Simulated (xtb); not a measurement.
Relaxation of [AlCl3]+ (intended: bonds Al1–Cl2, Al1–Cl3, Al1–Cl4; every atom displaced at random, sigma 0.10 A). Method: GFN2-xTB in xtb 6.7.1.

```bash
xtb start.xyz --gfn 2 --chrg 1 --uhf 1 --ohess vtight --cycles 600 --iterations 500
```

```xyz
4

Al     0.116817     0.170679    -0.056422
Cl     1.076465    -1.559342     0.758087
Cl    -2.059506    -0.097376    -0.023316
Cl     0.866288     1.485957    -0.678444
```

Output:

```
   -------------------------------------------------
          |                Calculation Setup                |
           -------------------------------------------------

          program call               : xtb start.xyz --gfn 2 --chrg 1 --uhf 1 --ohess vtight --cycles 600 --iterations 500
          coordinate file            : start.xyz


           -------------------------------------------------
          |                 G F N 2 - x T B                 |
           -------------------------------------------------

        Reference                      10.1021/acs.jctc.8b01176
      * Hamiltonian:
        H0-scaling (s, p, d)           1.850000    2.230000    2.230000
        zeta-weighting                 0.500000
      * Dispersion:
        s8                             2.700000
        a1                             0.520000
        a2                             5.000000
        s9                             5.000000
      * Repulsion:
        kExp                           1.500000    1.000000
        rExp                           1.000000
      * Coulomb:
        alpha                          2.000000
        third order                    shell-resolved
        anisotropic                    true
        a3                             3.000000
        a5                             4.000000
        cn-shift                       1.200000
        cn-exp                         4.000000
        max-rad                        5.000000


          ...................................................
          :                      SETUP                      :
          :.................................................:
          :  # basis functions                  40          :
          :  # atomic orbitals                  36          :
          :  # shells                           12          :
          :  # electrons                        23          :
          :  max. iterations                   500          :
          :  Hamiltonian                  GFN2-xTB          :
          :  restarted?                      false          :
          :  GBSA solvation                  false          :
          :  PC potential                    false          :
          :  electronic temp.          300.0000000     K    :
          :  accuracy                    1.0000000          :
          :  -> integral cutoff          0.2500000E+02      :
          :  -> integral neglect         0.1000000E-07      :
          :  -> SCF convergence          0.1000000E-05 Eh   :
          :  -> wf. convergence          0.1000000E-03 e    :
          :  Broyden damping             0.4000000          :
          :  net charge                          1          :
          :  unpaired electrons                  1          :
          ...................................................

 iter      E             dE          RMSdq      gap      omega  full diag
   1    -14.3773051 -0.143773E+02  0.231E+01    4.77       0.0  T
   2    -14.3987923 -0.214871E-01  0.105E+01    5.64       1.0  T
   3    -14.3329115  0.658808E-01  0.668E+00    4.12       1.0  T
   4    -14.4180256 -0.851141E-01  0.236E+00    4.77       1.0  T
   5    -14.4191518 -0.112615E-02  0.191E+00    5.03       1.0  T
   6    -14.4213676 -0.221580E-02  0.135E+00    5.03       1.0  T
   7    -14.4243003 -0.293269E-02  0.366E-01    5.12       1.0  T
   8    -14.4243918 -0.915008E-04  0.203E-01    5.11       1.0  T
   9    -14.4242753  0.116416E-03  0.295E-01    5.10       1.0  T
  10    -14.4243809 -0.105598E-03  0.163E-01    5.11       1.0  T
  11    -14.4244258 -0.448826E-04  0.637E-02    5.11       1.0  T
  12    -14.4244268 -0.944829E-06  0.472E-02    5.11       1.1  T
  13    -14.4244308 -0.406732E-05  0.124E-02    5.11       4.0  T
  14    -14.4244309 -0.269436E-07  0.121E-02    5.11       4.1  T
  15    -14.4244309 -0.132802E-07  0.122E-02    5.11       4.1  T
  16    -14.4244311 -0.234623E-06  0.117E-03    5.11      42.9  T
  17    -14.4244311  0.205718E-08  0.148E-03    5.11      33.8  T
  18    -14.4244311 -0.377529E-08  0.397E-04    5.11     125.9  T
  19    -14.4244311 -0.101723E-09  0.302E-04    5.11     165.6  T

   *** convergence criteria satisfied after 19 iterations ***

         #    Occupation            Energy/Eh            Energy/eV
      -------------------------------------------------------------
         1        2.0000           -1.2576191             -34.2216
       ...           ...                  ...                  ...
         6        2.0000           -0.6906680             -18.7940
         7        2.0000           -0.6852374             -18.6463
         8        2.0000           -0.6683918             -18.1879
         9        1.9992           -0.6643170             -18.0770
        10        1.9908           -0.6619838             -18.0135
        11        1.9835           -0.6614177             -17.9981
        12        1.0265           -0.6541144             -17.7994 (HOMO)
[...]
        20                         -0.2075283              -5.6471
        21                         -0.2075281              -5.6471
        22                         -0.2047033              -5.5703
        23                         -0.2035707              -5.5394
       ...                                ...                  ...
        36                          0.9995729              27.1998
      -------------------------------------------------------------
                  HL-Gap            0.1789637 Eh            4.8698 eV
             Fermi-level           -0.6109221 Eh          -16.6240 eV
Refinement of some symmetry elements was terminated before convergence was reached.
Some symmetry elements may remain unidentified.
Molecule has the following symmetry elements: (C3) 3*(C2) (S3) 4*(sigma)
It seems to be the D3h point group

     #   Z          covCN         q      C6AA      α(0)
     1  13 Al       2.307     0.346   109.432    22.451
     2  17 Cl       0.769     0.218    92.736    14.731
     3  17 Cl       0.769     0.218    92.736    14.731
     4  17 Cl       0.769     0.218    92.736    14.731

 Mol. C6AA /au·bohr⁶  :       1513.975741
 Mol. C8AA /au·bohr⁸  :      81351.250648
 Mol. α(0) /au        :         66.643622


Wiberg/Mayer (AO) data.
largest (>0.10) Wiberg bond orders for each atom

 ---------------------------------------------------------------------------
     #   Z sym  total        # sym  WBO       # sym  WBO       # sym  WBO
 ---------------------------------------------------------------------------
     1  13 Al   4.070 --     3 Cl   1.357     2 Cl   1.357     4 Cl   1.357
     2  17 Cl   1.815 --     1 Al   1.357     4 Cl   0.229     3 Cl   0.229
     3  17 Cl   1.815 --     1 Al   1.357     4 Cl   0.229     2 Cl   0.229
     4  17 Cl   1.815 --     1 Al   1.357     2 Cl   0.229     3 Cl   0.229
 ---------------------------------------------------------------------------

Topologies differ in total number of bonds
Writing topology from bond orders to xtbtopo.mol

molecular dipole:
                 x           y           z       tot (Debye)
 q only:       -0.000       0.000       0.001
   full:       -0.000       0.000       0.001       0.003
molecular quadrupole (traceless):
                xx          xy          yy          xz          yz          zz
 q only:        2.391       0.168       1.532       0.448      -2.378      -3.924
  q+dip:        4.234       0.297       2.713       0.794      -4.210      -6.947
   full:        2.941       0.207       1.884       0.552      -2.924      -4.825

           -------------------------------------------------
          |                Geometry Summary                 |
           -------------------------------------------------

      molecular mass/u    :      133.3403513
   center of mass at/Å    :        0.0000380      -0.0001337      -0.0003277
  moments of inertia/u·Å² :        0.2206116E+03   0.2206171E+03   0.4412267E+03
rotational constants/cm⁻¹ :        0.7641317E-01   0.7641126E-01   0.3820628E-01

 * 3 selected distances

     #   Z          #   Z                                           value/Å
     1  13 Al       2  17 Cl                                      2.0367901
     1  13 Al       3  17 Cl                                      2.0367894 (min)
     1  13 Al       4  17 Cl                                      2.0367953 (max)

 * 1 distinct bonds (by element types)

   Z      Z             #   av. dist./Å        max./Å        min./Å
  13 Al  17 Cl          3     2.0367916     2.0367953     2.0367894

           -------------------------------------------------
          |               Frequency Printout                |
           -------------------------------------------------
 projected vibrational frequencies (cm⁻¹)
eigval :       -0.00    -0.00    -0.00    -0.00     0.00     0.00
eigval :       59.70    59.80   223.92   370.90   553.81   553.83
 reduced masses (amu)
   1: 34.53   2: 34.28   3: 34.73   4: 34.72   5: 34.65   6: 34.68   7: 34.03   8: 34.03
   9: 28.70  10: 35.45  11: 30.12  12: 30.12
 IR intensities (km·mol⁻¹)
   1:  3.99   2:  5.04   3:  3.19   4:  3.26   5:  3.41   6:  3.27   7:  0.54   8:  0.55
   9:  1.16  10:  0.00  11:  0.51  12:  0.57
 Raman intensities (Ä⁴*amu⁻¹)
   1:  0.00   2:  0.00   3:  0.00   4:  0.00   5:  0.00   6:  0.00   7:  0.00   8:  0.00
   9:  0.00  10:  0.00  11:  0.00  12:  0.00
 output can be read by thermo (or use thermo option).
 writing <g98.out> molden fake output.
 recommended (thermochemical) frequency scaling factor: 1.0
           -------------------------------------------------
          |             Thermodynamic Functions             |
           -------------------------------------------------

d3h symmetry found (for desy threshold:  0.10E+00) used in thermo

          ...................................................
          :                      SETUP                      :
          :.................................................:
          :  # frequencies                           6      :
          :  # imaginary freq.                       0      :
          :  linear?                             false      :
          :  only rotor calc.                    false      :
          :  symmetry                              d3h      :
          :  rotational number                       6      :
          :  scaling factor                  1.0000000      :
          :  rotor cutoff                   50.0000000 cm⁻¹ :
          :  imag. cutoff                  -20.0000000 cm⁻¹ :
          :.................................................:

    mode    ω/cm⁻¹     T·S(HO)/kcal·mol⁻¹    T·S(FR)/kcal·mol⁻¹   T·S(vib)
   ------------------------------------------------------------------------
       1     59.70    -1.33182 ( 67.03%)    -1.00372 ( 32.97%)    -1.22364
       2     59.80    -1.33085 ( 67.17%)    -1.00323 ( 32.83%)    -1.22331
       3    223.92    -0.57458 ( 99.75%)    -0.61233 (  0.25%)    -0.57468
   ------------------------------------------------------------------------

   temp. (K)  partition function   enthalpy   heat capacity  entropy
                                   cal/mol     cal/K/mol   cal/K/mol   J/K/mol
 298.15  VIB   33.4                 1798.877      8.900     12.284
         ROT  0.590E+05              888.752      2.981     24.812
         INT  0.197E+07             2687.629     11.880     37.095
         TR   0.149E+28             1481.254      4.968     40.557
         TOT                        4168.8828    16.8486    77.6527   324.8988

       T/K    H(0)-H(T)+PV         H(T)/Eh          T*S/Eh         G(T)/Eh
   ------------------------------------------------------------------------
    298.15    0.664354E-02    0.107943E-01    0.368953E-01   -0.261010E-01
   ------------------------------------------------------------------------

         :::::::::::::::::::::::::::::::::::::::::::::::::::::
         ::                  THERMODYNAMIC                  ::
         :::::::::::::::::::::::::::::::::::::::::::::::::::::
         :: total free energy         -14.404991961666 Eh   ::
         ::.................................................::
         :: total energy              -14.378890935367 Eh   ::
         :: zero point energy           0.004150731586 Eh   ::
         :: G(RRHO) w/o ZPVE           -0.030251757885 Eh   ::
         :: G(RRHO) contrib.           -0.026101026299 Eh   ::
         :::::::::::::::::::::::::::::::::::::::::::::::::::::

optimized geometry written to: xtbopt.xyz


           -------------------------------------------------
          | TOTAL ENERGY              -14.378890935367 Eh   |
          | TOTAL ENTHALPY            -14.368096666184 Eh   |
          | TOTAL FREE ENERGY         -14.404991961666 Eh   |
          | GRADIENT NORM               0.000608230733 Eh/α |
          | HOMO-LUMO GAP               4.869849024078 eV   |
           -------------------------------------------------
```

xtb reports convergence, but the final gradient norm is 0.00061 Eh/bohr, too large for a stationary point.
